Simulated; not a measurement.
In the unnamed program at the LDA level (PAW), Ba in the bcc (W type) structure (Im-3m) relaxes to a = 4.758 Å.

Electronic character: metallic (no gap).

An equation-of-state fit gives a bulk modulus of 10.3 GPa. The elastic constants imply a Debye temperature near 110 K.

Measured, for comparison: a (Å) 4.995 [static lattice; 0 K; as given in Gábor I. Csonka, John P. Perdew, Adrienn Ruzsinszky et al., Physical Review B (2009), arXiv:0903.4037] against 4.758; B₀ (GPa) 9.3 [static lattice; 0 K; as given in H. Levämäki, M. P. J. Punkkinen, K. Kokko et al., Physical Review B (2014), arXiv:1402.3671] against 10.3. The calculation is for a static lattice.

The cell was relaxed with LDA under the symmetry of its start. The volume lies 14 % below the measured one (static lattice; 0 K; as given in Gábor I. Csonka, John P. Perdew, Adrienn Ruzsinszky et al., Physical Review B (2009), arXiv:0903.4037). As this level gives no gap, shear constants depend on the k-mesh and smearing (Fermi–Dirac, 0.1 eV here). Spin–orbit coupling is left out wherever it is not named.

Potentials: the later of the program's two PAW sets.
